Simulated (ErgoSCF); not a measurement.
**C3H6O (propylene oxide) at UBPW91(Ergo)/Turbomole-SVP**

Aim: the energy difference between two shapes of C3H6O (propylene oxide) at UBPW91(Ergo)/Turbomole-SVP, from 2 runs. 

The results are computed with ErgoSCF 3.8.

6 further runs of the same task are left out: 4 that didn't finish, 2 set aside as unsound or not needed.

**Measured values to compare with.**

NIST CCCBDB quotes, for the gas: dipole moment 2.01 D.

How close the calculation comes is told below.

### 1 The molecule

The species is C3H6O (10 atoms), meant as a singlet with charge 0. SMILES: `CC1CO1`. The shape is that of a PBE0-D4/def2-TZVP optimisation.

Bond lengths: C1–C2 1.495 Å, C2–C3 1.459 Å, C2–O4 1.420 Å, C3–O4 1.418 Å, C1–H5 1.091 Å, C1–H6 1.093 Å, C1–H7 1.093 Å, C2–H8 1.090 Å, C3–H9 1.088 Å, C3–H10 1.087 Å. Some angles: C1–C2–C3 122.2°, C1–C2–O4 116.7°, C3–C2–O4 59.0°, C2–C3–O4 59.1°, C2–O4–C3 61.9°, C1–C2–H8 115.7°, C3–C2–H8 117.1°, O4–C2–H8 113.3°, C2–C1–H5 110.5°, C2–C1–H6 110.6°.

### 2 A single-point energy at UBPW91(Ergo)/Turbomole-SVP

File ergo.in:

```
set_nthreads("env")
molecule_inline Angstrom
C  0.210800 0.403200 -1.162600
C  0.448800 -0.233800 0.169000
C  -0.546800 -0.202400 1.234900
O  -0.330600 -1.380700 0.475800
H  -0.858600 0.462700 -1.372600
H  0.629100 1.412900 -1.185300
H  0.685000 -0.176600 -1.958300
H  1.492600 -0.328400 0.468200
H  -1.496300 0.297800 1.056000
H  -0.234000 -0.254600 2.274900
EOF
scf.force_unrestricted = 1
basis = "Turbomole-SVP"
tmpdir = "."
scf.output_mulliken_pop = 1
charge = 0
scf.starting_guess_disturbance = 0.1
scf.max_number_of_iterations = 150
run "BPW91"
```

Started as:

```
ergo ergo.in
```

Output, cut to the lines that bear on the results:

```text
[...]
INDF Weighted mixed functional:
[...]
INSC Energy   1 =        -66.11093438503
[...]
INDE PURIFICATION CONVERGED after 30 iterations
[...]
INDE PURIFICATION CONVERGED after 30 iterations
[...]
INDE PURIFICATION CONVERGED after 28 iterations
[...]
INDE E(LUMO) - E(HOMO) <=          0.30825921454 =          8.38816059069 eV
[...]
INSC Energy  22 =       -192.94118194365  ( diff     -0.000000000004320 )
[...]
RESC CONVERGED after  22 iterations.
RESC FINAL ENERGY:       -192.94118194365
RESC FINAL <S2> =          0.00000000000
[...]
INSC SCF: dipole_moment_x [atomic units] =       0.17523597
INSC SCF: dipole_moment_y [atomic units] =       0.68894574
INSC SCF: dipole_moment_z [atomic units] =       0.02292404
[...]
```

Wall time 29 s (1 thread of Arm Neoverse V2, shared host); peak memory 0.26 GiB.

### 3 The distorted shape, same level

File run.inp:

```
set_nthreads("env")
tmpdir = "."
basis = "Turbomole-SVP"
charge = 0
scf.max_number_of_iterations = 150
scf.force_unrestricted = 1
scf.starting_guess_disturbance = 0.1
scf.output_mulliken_pop = 1
molecule_inline Angstrom
C  0.211173 0.404522 -1.171461
C  0.440873 -0.270709 0.135749
C  -0.539874 -0.188378 1.241167
O  -0.329707 -1.375912 0.478689
H  -0.879008 0.504442 -1.341455
H  0.629310 1.403373 -1.181246
H  0.708730 -0.166911 -1.972093
H  1.479800 -0.343155 0.477786
H  -1.470699 0.291992 1.033549
H  -0.209844 -0.236233 2.278726
EOF
run "BPW91"
```

Started as:

```
ergo run.inp
```

Output, cut to the lines that bear on the results:

```text
[...]
INDF Weighted mixed functional:
[...]
INSC Energy   1 =        -66.11370956880
[...]
INDE PURIFICATION CONVERGED after 30 iterations
[...]
INDE PURIFICATION CONVERGED after 30 iterations
[...]
INDE PURIFICATION CONVERGED after 28 iterations
[...]
INDE E(LUMO) - E(HOMO) <=          0.30529189424 =          8.30741569151 eV
[...]
INSC Energy  22 =       -192.93869306482  ( diff     -0.000000000003411 )
[...]
RESC CONVERGED after  22 iterations.
RESC FINAL ENERGY:       -192.93869306482
RESC FINAL <S2> =          0.00000000000
[...]
INSC SCF: dipole_moment_x [atomic units] =       0.16646937
INSC SCF: dipole_moment_y [atomic units] =       0.68489767
INSC SCF: dipole_moment_z [atomic units] =       0.01867675
[...]
```

It took 29 s on 1 thread of Arm Neoverse V2, shared host; peak memory 0.26 GiB.

### 4 Results

Level: UBPW91(Ergo)/Turbomole-SVP.

```
                              quantity          value
             first shape: total energy  -192.94118 Eh
            first shape: dipole moment         1.81 D
         distorted shape: total energy  -192.93869 Eh
        distorted shape: dipole moment         1.79 D
energy change with the atoms displaced       0.068 eV
```

In words: With the atoms displaced the energy rises by 0.07 eV (1.6 kcal/mol). The first shape isn't relaxed at this level, so the change isn't measured from a minimum. The measured dipole moment is 2.01 D (NIST CCCBDB); the computed value is 0.20 D (10 %) too low.
